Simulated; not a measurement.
In PBEsol in a plane-wave PAW code, Hf in the hcp (Mg type) structure (P6_3/mmc) relaxes to a = 3.160 Å, c = 4.996 Å. Hf has 12 nearest neighbours from 3.09 Å (anticuboctahedral).

Electronic character: metallic (no gap). Gap from PBEsol with spin–orbit coupling: none (metallic).

The bulk modulus is 114 GPa. The relaxed-ion elastic constants in GPa are C11 = 181, C12 = 79.6, C13 = 72.8, C33 = 207, C44 = 49.1. The elastic constants imply a Debye temperature near 234 K. The highest mode at Γ lies at 111 cm^-1.

Measured, for comparison: V (Å³/atom) 22.30 [static lattice; 0 K; as given in K. Lejaeghere, V. Van Speybroeck, G. Van Oost et al., Critical reviews in solid state and materials sciences (2013), arXiv:1204.2733] against 21.61; B₀ (GPa) 110 [static lattice; 0 K; as given in Vázquez-Parga, Fernández-Martínez, Viñes, J. Chem. Theory Comput. (2023), doi:10.1021/acs.jctc.3c00612] against 114. The calculation is for a static lattice.

The PBEsol relaxation kept the symmetry of its start. The run is not spin-polarised. As this level gives no gap, shear constants depend on the k-mesh and smearing (Fermi–Dirac, 0.1 eV here). As this level gives no gap, phonon frequencies hold no LO–TO term and depend on the k-mesh and smearing (Fermi–Dirac, 0.1 eV here). Axis ratios of metals converge slowly with the k-mesh, so a and c are less sure than the volume. Spin–orbit coupling is left out wherever it is not named.

Potentials: the earlier of the program's two PAW sets. The files were generated under PBE; for other functionals the program regenerates the frozen cores, and for LDA and PBEsol the local potential too.
